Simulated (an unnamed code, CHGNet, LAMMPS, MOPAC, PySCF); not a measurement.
# Ladder of methods for the equilibrium lattice constant a of 3C-SiC

Reference value: 4.346 Å (measured, static lattice: zero-point anharmonic expansion removed, our sources range from 4.341 to 4.348; as tabulated in Mejia-Rodriguez and Trickey (2018), arXiv:1807.09216).

```csv
level (code),value (Å)
Tersoff SiC_Erhart-Albe.tersoff (LAMMPS),4.359
PM7 semi-empirical Hartree-Fock (MOPAC),4.482
CHGNet 0.3.0,4.378
LDA (unnamed code),[?]
PBE (unnamed code),4.380
PBE-D3(BJ) (unnamed code),4.349
rVV10 (unnamed code),[?]
r²SCAN-D4 (unnamed code),4.347
r²SCAN0 (unnamed code),[?]
Hartree–Fock (unnamed code),[?]
MP2 (PySCF),4.346 ± 0.02
CCSD(T) (PySCF),4.360 ± 0.02
```

Problem. What belongs in the gaps?

Solution. 
- LDA (unnamed code), value (Å): 4.329
- rVV10 (unnamed code), value (Å): 4.394
- r²SCAN0 (unnamed code), value (Å): 4.337
- Hartree–Fock (unnamed code), value (Å): 4.366

Errors against the reference: Tersoff SiC_Erhart-Albe.tersoff +0.30 %, PM7 semi-empirical Hartree-Fock (MOPAC) +3.13 %, CHGNet 0.3.0 +0.74 %, LDA -0.39 %, PBE +0.78 %, PBE-D3(BJ) +0.07 %, rVV10 +1.10 %, r²SCAN-D4 +0.02 %, r²SCAN0 -0.21 %, Hartree–Fock +0.46 %, MP2 0.00 %, CCSD(T) +0.32 %.

Once the reference is moved by up to 0.12 % (a margin picked here for doubts on the reference and the settings) and values within 0.10 % count as equal, the nearest can be MP2 (0.00 %), r²SCAN-D4 (+0.02 %), PBE-D3(BJ) (+0.07 %) or r²SCAN0 (-0.21 %), going by the central values. The bars of ± 0.02 Å on MP2 and CCSD(T) both cover the reference, so CCSD(T) can be the nearest too, and neither has a firm place in the order. Farthest off of all levels: PM7 semi-empirical Hartree-Fock (MOPAC) (+3.13 %). Within 2 %: Tersoff SiC_Erhart-Albe.tersoff, CHGNet 0.3.0, LDA, PBE, PBE-D3(BJ), rVV10, r²SCAN-D4, r²SCAN0, Hartree–Fock, MP2, CCSD(T).

A ± on a computed value is a rough bar: the spread of its extrapolation, a floor set from checks against published values, or a statistical error. PM7 semi-empirical Hartree-Fock (MOPAC): the method was fitted mainly to molecules. PM7 semi-empirical Hartree-Fock (MOPAC): the run uses a supercell at the zone centre in place of a k mesh. Cutoffs and k meshes differ between the levels. The unnamed code's density-functional and Hartree–Fock values are scalar-relativistic unless marked +SOC, with PAW data made under PBE.

Empirical potentials (Tersoff SiC_Erhart-Albe.tersoff) are fitted to chosen data: where that held the value shown, agreement is built in, and what lay outside the fit can be far off. Machine-learned potentials (CHGNet 0.3.0) are trained on DFT data: a solid inside that data is no test of them.

Differences are worked out from the printed values.
